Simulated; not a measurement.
With plane-wave PAW HSE06, ZnTe in the zinc blende structure (F-43m) relaxes to a = 6.147 Å. Te has 4 nearest neighbours from 2.66 Å (tetrahedral); Zn has 4 nearest neighbours from 2.66 Å (tetrahedral).

The Kohn–Sham gap is 2.16 eV (direct). The valence maximum lies at Γ and the conduction minimum at Γ.

The bulk modulus is 47.5 GPa. Bader charges are Te -0.65, Zn +0.65 e.

Measured, for comparison: gap (eV) 2.43 [direct; static lattice; as given in Anna Miglio, Véronique Brousseau-Couture, Emile Godbout et al., npj Computational Materials (2020), arXiv:2011.12765] against 2.16 (no spin–orbit coupling); a (Å) 6.104 [room temperature; as given in Martin Albrecht, Beate Paulus, Hermann Stoll, Physical review. B, Condensed matter (1997), arXiv:cond-mat/9706128] against 6.147; B₀ (GPa) 51.0 [room temperature; as given in Determination of phase transition pressures of ZnTe under quasihydrostatic conditions, doi 10.1007/BF00998350 (1994)] against 47.5. The calculation is for a static lattice.

The HSE06 relaxation kept the symmetry of its start. The hybrid was solved on a coarse mesh, the path and, where they were found, the r²SCAN edge points; its band edges are the extreme levels among these. Spin–orbit coupling is left out wherever it is not named.

Potentials: the later of the program's two PAW sets.
